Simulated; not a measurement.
We consider rock-salt LiBr, described by r²SCAN-D4 (PAW).

Numerical settings: plane-wave cutoff 560 eV, 10×10×10 k mesh, Fermi–Dirac smearing 0.01 eV, scalar-relativistic PAW data made under PBE.

Cell (relaxed at this level):

LiBr is taken in the cubic space group Fm-3m (No. 225), the rock salt structure, Pearson symbol cF8. Lattice parameters: a = 5.454 Å, b = 5.454 Å, c = 5.454 Å, α = 90.00°, β = 90.00°, γ = 90.00°. Li on 4a sees 6 Br at 2.727 Å (octahedral). Br on 4b is coordinated by 6 Li at 2.727 Å (octahedral). (Neighbours: up to the widest gap in distance over summed covalent radii, below 1.35, at either atom; cation-cation and far metal-metal contacts left out.)
(The calculation used a cell of 2 atoms; values per cell refer to that cell.)

Q: Give the computed bulk modulus, band gap, width of the whole s-p valence band and pressure derivative B′ of the bulk modulus.

A: 
- bulk modulus: 28.8 GPa
- band gap: 5.94 eV
- width of the whole s-p valence band: 13.99 eV
- pressure derivative B′ of the bulk modulus: 4.4

Measured, for comparison: band gap 7.6 eV (temperature not stated, not corrected to a static lattice; as tabulated in Abedi et al. (2022), arXiv:2211.14644); bulk modulus 26.3 GPa (4 K, zero-point motion not removed; as tabulated in Doll and Stoll (1998), arXiv:cond-mat/9801031). Computed (rounded) less measured: bulk modulus +10 %.

Spin–orbit coupling is not included.

It cost around 50 core-seconds (rough) of CPU time.

The program is a quantum-chemistry and plane-wave code.
